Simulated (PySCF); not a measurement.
PySCF input (M06-2X/6-31G* (5d)):

```python
from pyscf import gto, dft

mol = gto.M(
    atom='''
    C    -0.00000000    0.00000000   -0.00000000
    H     0.62054657    0.62688914    0.63896175
    H    -0.64285838   -0.62489528    0.61852983
    H     0.63693263   -0.63278043   -0.61664082
    H    -0.61462083    0.63078657   -0.64085076
    ''',
    basis='6-31g*',
    charge=1,
    spin=1,
    verbose=4,
)

mf = dft.UKS(mol, xc='m062x')
mf.grids.level = 4
mf.conv_tol = 1e-9
mf.max_cycle = 100
mf.max_memory = 1500
mf.kernel()
if not mf.converged:
    mf = mf.newton()
    mf.kernel(mf.make_rdm1())
mo, _, stable, _ = mf.stability(return_status=True)
if not stable:
    mf.kernel(mf.make_rdm1(mo, mf.mo_occ))
    stable = mf.stability(return_status=True)[2]
mf.dip_moment()
```

Output:

```
PySCF version 2.14.0

[INPUT] verbose = 4
[INPUT] num. atoms = 5
[INPUT] num. electrons = 9
[INPUT] charge = 1
[INPUT] spin (= nelec alpha-beta = 2S) = 1
[INPUT] symmetry False subgroup None
[INPUT] Mole.unit = angstrom
[INPUT] Symbol           X                Y                Z      unit          X                Y                Z       unit  Magmom
[INPUT]  1 C      0.000000000000   0.000000000000   0.000000000000 AA    0.000000000000   0.000000000000   0.000000000000 Bohr   0.0
[INPUT]  2 H      0.620546570000   0.626889140000   0.638961750000 AA    1.172663064838   1.184648785064   1.207462711573 Bohr   0.0
[INPUT]  3 H     -0.642858380000  -0.624895280000   0.618529830000 AA   -1.214826275082  -1.180880935733   1.168851978574 Bohr   0.0
[INPUT]  4 H      0.636932630000  -0.632780430000  -0.616640820000 AA    1.203628230499  -1.195781709685  -1.165282267027 Bohr   0.0
[INPUT]  5 H     -0.614620830000   0.630786570000  -0.640850760000 AA   -1.161465039153   1.192013860354  -1.211032423119 Bohr   0.0

nuclear repulsion = 13.4453507450257
number of shells = 14
number of NR pGTOs = 43
number of NR cGTOs = 22
basis = 6-31g*
ecp = {}

******** <class 'pyscf.dft.uks.UKS'> ********
method = UKS
initial guess = minao
damping factor = 0
level_shift factor = 0
DIIS = <class 'pyscf.scf.diis.CDIIS'>
diis_start_cycle = 1
diis_space = 8
diis_damp = 0
SCF conv_tol = 1e-09
SCF conv_tol_grad = None
SCF max_cycles = 100
direct_scf = True
direct_scf_tol = 1e-13
number electrons alpha = 5  beta = 4
XC library pyscf.dft.libxc version 7.1.2
    S. Lehtola, C. Steigemann, M. J. T. Oliveira, and M. A. L. Marques,  SoftwareX 7, 1–5 (2018)
XC functionals = m062x
    Y. Zhao and D. G. Truhlar,  Theor. Chem. Acc. 120, 215 (2008)
    Y. Zhao and D. G. Truhlar,  Theor. Chem. Acc. 120, 215 (2008)
radial grids:
    Treutler-Ahlrichs [JCP 102, 346 (1995); DOI:10.1063/1.469408] (M4) radial grids

becke partition: Becke, JCP 88, 2547 (1988); DOI:10.1063/1.454033
pruning grids: <function nwchem_prune>
grids dens level: 4
symmetrized grids: False
atomic radii adjust function: <function treutler_atomic_radii_adjust>
small_rho_cutoff = 0
Set gradient conv threshold to 3.16228e-05
tot grids = 91440
init E= -40.3101189059917
  alpha nocc = 5  HOMO = -0.460511433051533  LUMO = 0.100538368813082

WARN: beta  nocc = 4  HOMO -0.460511495823792 >= LUMO -0.460511433051533

WARN: HOMO -0.460511433051533 >= LUMO -0.460511433051533
[...]
Extra cycle  E= -39.9546738256286  delta_E= -5.26e-13  |g|= 2.75e-07  |ddm|= 7.97e-07
converged SCF energy = -39.9546738256286  <S^2> = 0.75311853  2S+1 = 2.0031161
uhf_internal: lowest eigs of H = [-0.01673739  0.00590517  0.60498311]
<class 'pyscf.dft.uks.UKS'> wavefunction has an internal instability

******** <class 'pyscf.dft.uks.UKS'> ********
method = UKS
initial guess = minao
damping factor = 0
level_shift factor = 0
DIIS = <class 'pyscf.scf.diis.CDIIS'>
diis_start_cycle = 1
diis_space = 8
diis_damp = 0
SCF conv_tol = 1e-09
SCF conv_tol_grad = None
SCF max_cycles = 100
direct_scf = True
direct_scf_tol = 1e-13
number electrons alpha = 5  beta = 4
XC library pyscf.dft.libxc version 7.1.2
    S. Lehtola, C. Steigemann, M. J. T. Oliveira, and M. A. L. Marques,  SoftwareX 7, 1–5 (2018)
XC functionals = m062x
    Y. Zhao and D. G. Truhlar,  Theor. Chem. Acc. 120, 215 (2008)
    Y. Zhao and D. G. Truhlar,  Theor. Chem. Acc. 120, 215 (2008)
radial grids:
    Treutler-Ahlrichs [JCP 102, 346 (1995); DOI:10.1063/1.469408] (M4) radial grids

becke partition: Becke, JCP 88, 2547 (1988); DOI:10.1063/1.454033
pruning grids: <function nwchem_prune>
grids dens level: 4
symmetrized grids: False
atomic radii adjust function: <function treutler_atomic_radii_adjust>
small_rho_cutoff = 0
Set gradient conv threshold to 3.16228e-05
init E= -39.9456663745814
  alpha nocc = 5  HOMO = -0.819824854563526  LUMO = -0.12116448604985
  beta  nocc = 4  HOMO = -0.796544247999539  LUMO = -0.597492321296776
  HOMO = -0.796544248  LUMO = -0.597492321297  gap/eV = 5.41648
cycle= 1 E= -39.9559732435583  delta_E= -0.0103  |g|= 0.0326  |ddm|= 0.149
  alpha nocc = 5  HOMO = -0.831986611706183  LUMO = -0.113210507951649
  beta  nocc = 4  HOMO = -0.799329936075334  LUMO = -0.589801255992322
  HOMO = -0.799329936075  LUMO = -0.589801255992  gap/eV = 5.70157
cycle= 2 E= -39.9565829526065  delta_E= -0.00061  |g|= 0.00858  |ddm|= 0.0324
  alpha nocc = 5  HOMO = -0.83136017479624  LUMO = -0.114325291018037
  beta  nocc = 4  HOMO = -0.800486410085363  LUMO = -0.591720402270284
  HOMO = -0.800486410085  LUMO = -0.59172040227  gap/eV = 5.68081
cycle= 3 E= -39.9566440687095  delta_E= -6.11e-05  |g|= 0.00259  |ddm|= 0.00892
  alpha nocc = 5  HOMO = -0.830933187976088  LUMO = -0.114007774967745
  beta  nocc = 4  HOMO = -0.799865734566286  LUMO = -0.590905075185409
  HOMO = -0.799865734566  LUMO = -0.590905075185  gap/eV = 5.68611
cycle= 4 E= -39.9566612730714  delta_E= -1.72e-05  |g|= 0.00153  |ddm|= 0.00543
  alpha nocc = 5  HOMO = -0.831481603313355  LUMO = -0.114087170610386
  beta  nocc = 4  HOMO = -0.800215012976006  LUMO = -0.591184824638496
  HOMO = -0.800215012976  LUMO = -0.591184824638  gap/eV = 5.68800
cycle= 5 E= -39.9566682838274  delta_E= -7.01e-06  |g|= 0.00122  |ddm|= 0.00235
  alpha nocc = 5  HOMO = -0.831875852930892  LUMO = -0.113970753095114
  beta  nocc = 4  HOMO = -0.800208470963221  LUMO = -0.591113042361997
  HOMO = -0.800208470963  LUMO = -0.591113042362  gap/eV = 5.68978
cycle= 6 E= -39.956682525744  delta_E= -1.42e-05  |g|= 0.00114  |ddm|= 0.00497
  alpha nocc = 5  HOMO = -0.83423625555809  LUMO = -0.113335547592007
  beta  nocc = 4  HOMO = -0.800357054497442  LUMO = -0.590298908451786
  HOMO = -0.800357054497  LUMO = -0.590298908452  gap/eV = 5.71597
cycle= 7 E= -39.9567596548356  delta_E= -7.71e-05  |g|= 0.000718  |ddm|= 0.0356
  alpha nocc = 5  HOMO = -0.835281721602912  LUMO = -0.113086185366798
  beta  nocc = 4  HOMO = -0.800367455478236  LUMO = -0.589775946184532
  HOMO = -0.800367455478  LUMO = -0.589775946185  gap/eV = 5.73049
cycle= 8 E= -39.9567893924072  delta_E= -2.97e-05  |g|= 0.000433  |ddm|= 0.0299
  alpha nocc = 5  HOMO = -0.835401236512819  LUMO = -0.113154009400205
  beta  nocc = 4  HOMO = -0.799840350053431  LUMO = -0.591330935905503
  HOMO = -0.799840350053  LUMO = -0.591330935906  gap/eV = 5.67383
cycle= 9 E= -39.9567890533464  delta_E= 3.39e-07  |g|= 0.000251  |ddm|= 0.00117
  alpha nocc = 5  HOMO = -0.835470779582688  LUMO = -0.113096473006972
  beta  nocc = 4  HOMO = -0.800379186331948  LUMO = -0.590419480089374
  HOMO = -0.800379186332  LUMO = -0.590419480089  gap/eV = 5.71329
cycle= 10 E= -39.9567922832109  delta_E= -3.23e-06  |g|= 0.00013  |ddm|= 0.0134
  alpha nocc = 5  HOMO = -0.835496341757914  LUMO = -0.113105672146653
  beta  nocc = 4  HOMO = -0.800373383078651  LUMO = -0.590710246189131
  HOMO = -0.800373383079  LUMO = -0.590710246189  gap/eV = 5.70522
cycle= 11 E= -39.9567922963151  delta_E= -1.31e-08  |g|= 2.93e-05  |ddm|= 0.000136
  alpha nocc = 5  HOMO = -0.835502341836259  LUMO = -0.113107050487052
  beta  nocc = 4  HOMO = -0.800372153023835  LUMO = -0.590775189264949
  HOMO = -0.800372153024  LUMO = -0.590775189265  gap/eV = 5.70342
cycle= 12 E= -39.9567922974313  delta_E= -1.12e-09  |g|= 7.1e-06  |ddm|= 0.000105
  alpha nocc = 5  HOMO = -0.835503873331636  LUMO = -0.113107340288859
  beta  nocc = 4  HOMO = -0.800371758570722  LUMO = -0.590792313969501
  HOMO = -0.800371758571  LUMO = -0.59079231397  gap/eV = 5.70295
cycle= 13 E= -39.9567922975478  delta_E= -1.16e-10  |g|= 1.16e-06  |ddm|= 5.06e-05
  alpha nocc = 5  HOMO = -0.835503913841737  LUMO = -0.113107363761166
  beta  nocc = 4  HOMO = -0.800371501342265  LUMO = -0.590795205355344
  HOMO = -0.800371501342  LUMO = -0.590795205355  gap/eV = 5.70286
Extra cycle  E= -39.9567922975492  delta_E= -1.32e-12  |g|= 5.28e-07  |ddm|= 1.52e-06
converged SCF energy = -39.9567922975492  <S^2> = 0.75143594  2S+1 = 2.0014354
uhf_internal: lowest eigs of H = [0.01638623 0.01639961 0.60555807]
<class 'pyscf.dft.uks.UKS'> wavefunction is stable in the internal stability analysis

WARN: System has nonzero charge 1; the dipole moment is origin-dependent.
Location of origin: [0. 0. 0.]

Dipole moment(X, Y, Z, Debye): -0.00013, -0.00000,  0.00017
```

The dipole moment of an ion depends on the origin.

The geometry given is a B3LYP-D3(BJ)/def2-TZVP minimum of the species of charge 0 and multiplicity 1, not of this state.
